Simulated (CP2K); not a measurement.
**A workflow on C6H14 (SMILES CCC(C)(C)C)**

We compute a structure relaxation (PM6), then the harmonic vibrations of C6H14. 

Program for the calculation: CP2K 2026.2.

3 further runs of the same task are left out: 2 that didn't finish, 1 set aside as unsound or not needed.

**Measured values to compare with.**

CRC Handbook of Chemistry and Physics quotes, for the gas at 298.15 K: heat of formation -44.4 kcal/mol.

The runs below are set against these values where they give the same quantity.

## (1) The molecule

The species is C6H14 (20 atoms), meant as a singlet with charge 0. SMILES: `CCC(C)(C)C`. All atoms were displaced at random from a relaxed shape. The run starts from this shape.

Some bond lengths: C1–C2 1.588 Å, C2–C3 1.458 Å, C3–C4 1.503 Å, C3–C5 1.497 Å, C3–C6 1.603 Å, C1–H7 1.076 Å, C1–H8 1.146 Å, C1–H9 1.094 Å, C2–H10 1.117 Å, C2–H11 0.994 Å, C4–H12 1.017 Å, C4–H13 1.113 Å, C4–H14 1.133 Å, C5–H15 1.087 Å, C5–H16 1.189 Å, C5–H17 1.059 Å. Some angles: C1–C2–C3 110.7°, C2–C3–C4 116.9°, C2–C3–C5 113.7°, C2–C3–C6 102.6°, C4–C3–C5 107.7°, C4–C3–C6 109.2°, C5–C3–C6 106.0°, C1–C2–H10 103.2°, C1–C2–H11 100.1°, C3–C2–H10 110.7°.

## (2) A geometry optimisation at PM6 (run 1)

File molecule.xyz:

```xyz
20

C     -0.720235    -1.378121    -1.453120
C      0.115488    -0.058503    -1.167738
C      0.139575     0.238308     0.259788
C      0.750098    -0.799747     1.159291
C     -1.199629     0.596995     0.823519
C      1.018871     1.576470     0.325089
H     -1.748396    -1.284912    -1.150579
H     -0.698845    -1.577567    -2.581310
H     -0.292972    -2.230739    -0.916753
H      1.138324    -0.320656    -1.533138
H     -0.330872     0.569387    -1.796312
H      0.161530    -1.628312     1.202254
H      1.746740    -1.021371     0.714940
H      0.944972    -0.396894     2.200098
H     -1.843967    -0.276934     0.884185
H     -1.795520     1.368286     0.142356
H     -1.190031     0.995780     1.804504
H      0.531158     2.396214    -0.251821
H      1.109390     1.971347     1.342779
H      2.003520     1.413864    -0.036916
```

File mol.inp:

```
&GLOBAL
    PROJECT mol
    RUN_TYPE GEO_OPT
    PRINT_LEVEL LOW
&END GLOBAL

&FORCE_EVAL
    METHOD Quickstep
    &DFT
        CHARGE 0
        MULTIPLICITY 1
        &QS
            METHOD PM6
            EPS_DEFAULT 1.0E-10
            &SE
                &COULOMB
                    CUTOFF [angstrom] 50
                    RC_RANGE [angstrom] 0
                &END COULOMB
                &EXCHANGE
                    CUTOFF [angstrom] 50
                    RC_RANGE [angstrom] 0
                &END EXCHANGE
            &END SE
        &END QS
        &POISSON
            PERIODIC NONE
            POISSON_SOLVER ANALYTIC
        &END POISSON
        &SCF
            SCF_GUESS ATOMIC
            EPS_SCF 1.0E-07
            MAX_SCF 150
            &DIAGONALIZATION
                ALGORITHM STANDARD
            &END DIAGONALIZATION
            &MIXING
                METHOD DIRECT_P_MIXING
                ALPHA 0.4
            &END MIXING
        &END SCF
        &PRINT
            &MOMENTS
                PERIODIC F
                REFERENCE COM
                MAX_MOMENT 1
            &END MOMENTS
            &MULLIKEN OFF
            &END MULLIKEN
            &HIRSHFELD OFF
            &END HIRSHFELD
        &END PRINT
    &END DFT
    &SUBSYS
        &CELL
            ABC [angstrom] 15.8 16.6 16.8
            PERIODIC NONE
        &END CELL
        &TOPOLOGY
            COORD_FILE_NAME molecule.xyz
            COORD_FILE_FORMAT XYZ
            &CENTER_COORDINATES
            &END CENTER_COORDINATES
        &END TOPOLOGY
    &END SUBSYS
&END FORCE_EVAL

&MOTION
    &GEO_OPT
        OPTIMIZER BFGS
        MAX_ITER 100
        MAX_FORCE 1.0E-04
        RMS_FORCE 6.7E-05
    &END GEO_OPT
    &PRINT
        &TRAJECTORY
            &EACH
                GEO_OPT 1
            &END EACH
        &END TRAJECTORY
        &FORCES ON
            &EACH
                GEO_OPT 1
            &END EACH
        &END FORCES
        &RESTART OFF
        &END RESTART
        &RESTART_HISTORY OFF
        &END RESTART_HISTORY
    &END PRINT
&END MOTION
```

Command:

```sh
$ OMP_NUM_THREADS=1 cp2k.psmp -i mol.inp -o mol.out
```

What it wrote:

```text
CP2K| version string:                                       CP2K version 2026.2
 CP2K| Input file name                                                   mol.inp

 GLOBAL| Basis set file name                                           BASIS_SET
 GLOBAL| Potential file name                                           POTENTIAL
 GLOBAL| Coordinate file name                                       molecule.xyz
 GLOBAL| Method name                                                        CP2K
 GLOBAL| Project name                                                        mol
 GLOBAL| Run type                                                        GEO_OPT
 GLOBAL| FFT library                                                       FFTW3
 GLOBAL| Diagonalization library                                       ScaLAPACK
 GLOBAL| Global print level                                                  LOW
 GLOBAL| Total number of message passing processes                             1
 GLOBAL| Number of threads for this process                                    1
 GLOBAL| CPU model name                          Intel(R) Xeon(R) Platinum 8488C

 GENERATE|  Preliminary Number of Bonds generated:                             0
 GENERATE|  Achieved consistency in connectivity generation.

                                   2008 - 2015

 SEMIEMPIRICAL|                             Coulomb Integral cutoff/taper values
 SEMIEMPIRICAL| Cutoff [a.u.]                                             94.486
 SEMIEMPIRICAL| Taper  [a.u.]                                             94.486
 SEMIEMPIRICAL| Range  [a.u.]                                              0.000

 SEMIEMPIRICAL|                            Exchange Integral cutoff/taper values
 SEMIEMPIRICAL| Cutoff [a.u.]                                             94.486
 SEMIEMPIRICAL| Taper  [a.u.]                                             94.486
 SEMIEMPIRICAL| Range  [a.u.]                                              0.000

 TOTAL NUMBERS AND MAXIMUM NUMBERS

  Total number of            - Atomic kinds:                                   2
                             - Atoms:                                         20
                             - Shell sets:                                    26
                             - Shells:                                        26
                             - Primitive Cartesian functions:                156
                             - Cartesian basis functions:                     38
                             - Spherical basis functions:                     38

  Maximum angular momentum of the orbital basis functions:                     1

 SCF PARAMETERS         Density guess:                                    ATOMIC
                        --------------------------------------------------------
                        max_scf:                                             150
                        max_scf_history:                                       0
                        max_diis:                                              4
                        --------------------------------------------------------
                        eps_scf:                                        1.00E-07
                        eps_scf_history:                                0.00E+00
                        eps_diis:                                       1.00E-01
                        eps_eigval:                                     1.00E-05
                        --------------------------------------------------------
                        level_shift [a.u.]:                             0.000000
                        --------------------------------------------------------
                        Mixing method:                           DIRECT_P_MIXING
                        --------------------------------------------------------
                        No outer SCF

 BFGS| Use rational function optimization for step estimation:                NO
 BFGS| Use model Hessian for initial guess:                                  YES
 BFGS| Restart Hessian:                                                       NO
 BFGS| Trust radius:                                                       0.472

 *******************************************************************************
 ***                     STARTING GEOMETRY OPTIMIZATION                      ***
 ***                                   BFGS                                  ***
 *******************************************************************************

 Extrapolation method: initial_guess

 Number of electrons:                                                         38
 Number of occupied orbitals:                                                 19
 Number of molecular orbitals:                                                19

 Number of orbital functions:                                                 38
 Number of independent orbital functions:                                     38

 SCF WAVEFUNCTION OPTIMIZATION

[... 46 lines left out ...]
 OPT| Total energy [hartree]                                      -34.0097891776
[... 58 lines left out ...]
 OPT| Total energy [hartree]                                      -34.0336613786
[... 41 lines left out ...]
  Step     Update method      Time    Convergence         Total energy    Change
[... 52 lines left out ...]
 OPT| Convergence limit for maximum step size                       0.0030000000
[... 52 lines left out ...]
  *** SCF run converged in    18 steps ***
[... 32 lines left out ...]
 OPT| Maximum step size is converged                                          NO
[... 53 lines left out ...]
  Total energy [eV]:                                         -926.40131962652254
[... 28 lines left out ...]
 OPT| Convergence limit for RMS step size                           0.0015000000
[... 53 lines left out ...]
  Heat of formation [kcal/mol]:                               -37.85426480747093
[... 26 lines left out ...]
 OPT| RMS step size is converged                                              NO
[... 54 lines left out ...]
 SE_DIPOLE| Dipole type                                             non-periodic
[... 27 lines left out ...]
 OPT| Convergence limit for maximum gradient                        0.0001000000
[... 54 lines left out ...]
 SE_DIPOLE| Moment [a.u.]           0.00449500       0.00303162      -0.01224205
[... 27 lines left out ...]
 OPT| Maximum gradient is converged                                           NO
[... 54 lines left out ...]
 SE_DIPOLE| Moment [Debye]          0.01722843       0.00537200      -0.03082093
[... 29 lines left out ...]
 OPT| Convergence limit for RMS gradient                            0.0000670000
[... 49 lines left out ...]
 SE_DIPOLE| Derivative [a.u.]       0.00000000       0.00000000       0.00000000
[... 29 lines left out ...]
 OPT| RMS gradient is converged                                               NO
[... 51 lines left out ...]
 OPT| Total energy [hartree]                                      -34.0447373425
[... 41 lines left out ...]
  Step     Update method      Time    Convergence         Total energy    Change
[... 48 lines left out ...]
 OPT| Convergence limit for maximum step size                       0.0030000000
[... 48 lines left out ...]
  *** SCF run converged in    14 steps ***
[... 32 lines left out ...]
 OPT| Maximum step size is converged                                          NO
[... 54 lines left out ...]
  Total energy [eV]:                                         -926.40471417785284
[... 28 lines left out ...]
 OPT| Convergence limit for RMS step size                           0.0015000000
[... 50 lines left out ...]
  Heat of formation [kcal/mol]:                               -37.91063801839949
[... 26 lines left out ...]
 OPT| RMS step size is converged                                              NO
[... 50 lines left out ...]
 SE_DIPOLE| Dipole type                                             non-periodic
[... 27 lines left out ...]
 OPT| Convergence limit for maximum gradient                        0.0001000000
[... 46 lines left out ...]
 SE_DIPOLE| Moment [a.u.]           0.00449639       0.00525842      -0.01472526
[... 27 lines left out ...]
 OPT| Maximum gradient is converged                                           NO
[... 48 lines left out ...]
 SE_DIPOLE| Moment [Debye]          0.01173619       0.01262592      -0.03639021
[... 29 lines left out ...]
 OPT| Convergence limit for RMS gradient                            0.0000670000
[... 44 lines left out ...]
 SE_DIPOLE| Derivative [a.u.]       0.00000000       0.00000000       0.00000000
[... 29 lines left out ...]
 OPT| RMS gradient is converged                                               NO
[... 50 lines left out ...]
 OPT| Total energy [hartree]                                      -34.0447630091
[... 41 lines left out ...]
  Step     Update method      Time    Convergence         Total energy    Change
[... 42 lines left out ...]
 OPT| Convergence limit for maximum step size                       0.0030000000
[... 43 lines left out ...]
  *** SCF run converged in     9 steps ***
[... 32 lines left out ...]
 OPT| Maximum step size is converged                                          NO
[... 50 lines left out ...]
  Total energy [eV]:                                         -926.40523386037705
[... 1 line left out ...]
  Atomic reference energy [eV]:                               924.76082843904385
  Heat of formation [kcal/mol]:                               -37.92089287815215

 SE_DIPOLE| Dipole type                                             non-periodic
 SE_DIPOLE| Moment [a.u.]           0.00522591       0.00412778      -0.01405065
 SE_DIPOLE| Moment [Debye]          0.01328293       0.01049176      -0.03571320
 SE_DIPOLE| Derivative [a.u.]       0.00000000       0.00000000       0.00000000

 ENERGY| Total FORCE_EVAL ( QS ) energy [hartree]            -34.044767393818717

 OPT| **************************************************************************
 OPT| Step number                                                             22
 OPT| Optimization method                                                   BFGS
 OPT| Total energy [hartree]                                      -34.0447673938
 OPT| Effective energy change [hartree]                            -0.0000004750
 OPT| Predicted energy change [hartree]                            -0.0000003693
 OPT| Scaling factor                                                0.0000000000
 OPT| Step size                                                     0.0019292993
 OPT| Trust radius                                                  0.4724315332
 OPT| Decrease in energy                                                     YES
 OPT| Used time [s]                                                        0.041
 OPT|
 OPT| Maximum step size                                             0.0019292993
 OPT| Convergence limit for maximum step size                       0.0030000000
 OPT| Maximum step size is converged                                         YES
 OPT|
 OPT| RMS step size                                                 0.0005863081
 OPT| Convergence limit for RMS step size                           0.0015000000
 OPT| RMS step size is converged                                             YES
 OPT|
 OPT| Maximum gradient                                              0.0000585922
 OPT| Convergence limit for maximum gradient                        0.0001000000
 OPT| Maximum gradient is converged                                          YES
 OPT|
 OPT| RMS gradient                                                  0.0000214336
 OPT| Convergence limit for RMS gradient                            0.0000670000
 OPT| RMS gradient is converged                                              YES
 OPT| **************************************************************************
 OPT| Estimated peak process memory after this step [MiB]                    188

 *******************************************************************************
 ***                    GEOMETRY OPTIMIZATION COMPLETED                      ***
 *******************************************************************************

 write_final_structure: Optimization converged, writing XYZ file gladly:
  mol-FINAL-1_22.xyz

 write_final_structure: Optimization converged, writing CIF file gladly:
  mol-FINAL-1_22.cif

 write_final_structure: Done!

                    Reevaluating energy at the minimum

 Extrapolation method: ASPC

 Number of electrons:                                                         38
 Number of occupied orbitals:                                                 19
 Number of molecular orbitals:                                                19

 Number of orbital functions:                                                 38
 Number of independent orbital functions:                                     38

 SCF WAVEFUNCTION OPTIMIZATION

  Step     Update method      Time    Convergence         Total energy    Change
  ------------------------------------------------------------------------------
     1 P_Mix/Diag. 0.40E+00    0.0     0.00050581       -34.0447663166 -3.40E+01
     2 P_Mix/Diag. 0.40E+00    0.0     0.00039538       -34.0447665959 -2.79E-07
     3 DIIS/Diag.  0.48E-04    0.0     0.00056533       -34.0447668222 -2.26E-07
     4 DIIS/Diag.  0.31E-05    0.0     0.00000590       -34.0447673934 -5.71E-07
     5 DIIS/Diag.  0.57E-05    0.0     0.00001173       -34.0447673924  1.02E-09
     6 DIIS/Diag.  0.37E-06    0.0     0.00000078       -34.0447673938 -1.43E-09
     7 DIIS/Diag.  0.21E-06    0.0     0.00000060       -34.0447673938 -6.12E-12
     8 DIIS/Diag.  0.11E-06    0.0     0.00000016       -34.0447673938 -9.24E-13
     9 DIIS/Diag.  0.14E-06    0.0     0.00000026       -34.0447673938  2.70E-13
    10 DIIS/Diag.  0.94E-07    0.0     0.00000002       -34.0447673938 -2.13E-13

  *** SCF run converged in    10 steps ***

  Core-core repulsion energy [eV]:                           3742.70333108107616
  Core Hamiltonian energy [eV]:                             -1464.07068282160753
  Two-electron integral energy [eV]:                        -6410.07576423967657
  Electronic energy [eV]:                                   -4669.10856494144628

  Total energy [eV]:                                         -926.40523386036966

  Atomic reference energy [eV]:                               924.76082843904385
  Heat of formation [kcal/mol]:                               -37.92089287798272

 SE_DIPOLE| Dipole type                                             non-periodic
 SE_DIPOLE| Moment [a.u.]           0.00522589       0.00412794      -0.01405063
 SE_DIPOLE| Moment [Debye]          0.01328288       0.01049218      -0.03571313
 SE_DIPOLE| Derivative [a.u.]       0.00000000       0.00000000       0.00000000

 ENERGY| Total FORCE_EVAL ( QS ) energy [hartree]            -34.044767393818603

 MEMORY| Estimated peak process memory [MiB]                                 188

 -------------------------------------------------------------------------------
 -                                                                             -
 -                                T I M I N G                                  -
 -                                                                             -
 -------------------------------------------------------------------------------
 SUBROUTINE                       CALLS  ASD         SELF TIME        TOTAL TIME
                                MAXIMUM       AVERAGE  MAXIMUM  AVERAGE  MAXIMUM
 CP2K                                 1  1.0    0.004    0.004    1.167    1.167
 cp_geo_opt                           1  2.0    0.000    0.000    1.156    1.156
 geoopt_bfgs                          1  3.0    0.007    0.007    1.156    1.156
 cp_eval_at                          24  4.0    0.005    0.005    1.110    1.110
 qs_forces                           23  5.0    0.002    0.002    1.063    1.063
 qs_energies                         24  6.0    0.002    0.002    0.969    0.969
 scf_env_do_scf                      24  7.0    0.001    0.001    0.871    0.871
 scf_env_do_scf_inner_loop          288  8.0    0.019    0.019    0.870    0.870
 qs_scf_new_mos                     288  9.0    0.004    0.004    0.572    0.572
 rebuild_ks_matrix                  311  9.7    0.001    0.001    0.293    0.293
 build_se_fock_matrix               311 10.7    0.005    0.005    0.292    0.292
 calculate_dm_sparse                311 10.0    0.001    0.001    0.285    0.285
 cp_dbcsr_plus_fm_fm_t              311 11.0    0.004    0.004    0.283    0.283
 qs_ks_update_qs_env                288  9.0    0.002    0.002    0.237    0.237
 dbcsr_multiply_generic             311 12.0    0.015    0.015    0.223    0.223
 -------------------------------------------------------------------------------

 -------------------------------------------------------------------------------
```

Run time: 2.1 s. Hardware: 1 thread of Intel Xeon Platinum 8488C (Sapphire Rapids), shared host; peak memory 0.19 GiB.

Steps, from the record of the run:

```tsv
step	energy from the first frame kept (eV)	largest force (eV/Å)
1	0.0000	1.8549
2	-0.2713	0.6078
3	-0.2941	0.2496
4	-0.2983	0.1003
5	-0.2993	0.0430
6	-0.2998	0.0539
7	-0.3003	0.0586
8	-0.3008	0.0461
9	-0.3012	0.0472
10	-0.3014	0.0274
11	-0.3015	0.0236
12	-0.3016	0.0165
13	-0.3017	0.0181
14	-0.3018	0.0204
15	-0.3018	0.0205
16	-0.3019	0.0170
17	-0.3020	0.0091
18	-0.3020	0.0185
19	-0.3021	0.0247
20	-0.3022	0.0222
21	-0.3022	0.0128
22	-0.3022	0.0037
23	-0.3022	0.0037
```

After the run. Some bond lengths: C1–C2 1.526 Å, C2–C3 1.553 Å, C3–C4 1.540 Å, C3–C5 1.540 Å, C3–C6 1.545 Å, C1–H7 1.096 Å, C1–H8 1.096 Å, C1–H9 1.096 Å, C2–H10 1.107 Å, C2–H11 1.107 Å, C4–H12 1.095 Å, C4–H13 1.094 Å, C4–H14 1.094 Å, C5–H15 1.095 Å, C5–H16 1.094 Å, C5–H17 1.094 Å. Some angles: C1–C2–C3 114.5°, C2–C3–C4 110.5°, C2–C3–C5 110.6°, C2–C3–C6 108.1°, C4–C3–C5 109.6°, C4–C3–C6 109.0°, C5–C3–C6 108.9°, C1–C2–H10 109.2°, C1–C2–H11 109.2°, C3–C2–H10 108.9°.

[end of part 1 of 2]
